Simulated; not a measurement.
Task: Pd (fcc (Cu type), Fm-3m) is relaxed with the unnamed program at the PBE+D3(BJ) level (PAW). What lattice parameters of the conventional cell result?

Result: a = 3.889 Å.

Measured, for comparison: a (Å) 3.876 [static lattice; 0 K; as given in Daniel Mejia-Rodriguez, S. B. Trickey, Physical review. B. (2018), arXiv:1807.09216] against 3.889. The calculation is for a static lattice.

The cell was relaxed with PBE+D3(BJ) under the symmetry of its start. The run is not spin-polarised. The pairwise dispersion correction was not fitted to metals.

Potentials: the earlier of the program's two PAW sets.
